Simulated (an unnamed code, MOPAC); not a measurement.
## How well does each level of theory give the lattice parameter a of rock-salt NaI?

Reference value: 6.409 Å (measured, low temperature, zero-point motion not removed; as tabulated in Doll and Stoll (1998), arXiv:cond-mat/9801031).

### Question
Which of these levels comes closest to the reference?
A) Hartree–Fock (unnamed code)
B) PBE0 (unnamed code)
C) PM6 semi-empirical Hartree-Fock (MOPAC)
D) PBE-D4 (unnamed code)

### Answer
D, PBE-D4 (unnamed code)

```tsv
level (code)	value (Å)	difference (%)
PM6 semi-empirical Hartree-Fock (MOPAC)	7.055	+10.1
PBE-D4 (unnamed code)	6.408	-0.02
PBE0 (unnamed code)	6.482	+1.14
Hartree–Fock (unnamed code)	6.736	+5.10
```

Closest of the ranked levels: PBE-D4 (-0.02 %). Farthest off among them: PM6 semi-empirical Hartree-Fock (MOPAC) (+10.1 %). Within 2 %: PBE-D4, PBE0.

The measured value isn't corrected to a static lattice, so vibrations enter the comparison. A static lattice is as a rule a little smaller than the measured one.  PM6 semi-empirical Hartree-Fock (MOPAC): the cell moved over 20 % in volume from its start. PM6 semi-empirical Hartree-Fock (MOPAC): the method was fitted mainly to molecules. PM6 semi-empirical Hartree-Fock (MOPAC): the run uses a supercell at the zone centre in place of a k mesh. Hartree–Fock: the cell's volume is over a tenth larger than the measured one in the same rock-salt phase, as the method leaves out electron correlation, and dispersion with it. Cutoffs differ between the levels. The unnamed code's density-functional and Hartree–Fock values are scalar-relativistic unless marked +SOC, with PAW data made under PBE.

Differences are worked out from the printed values.
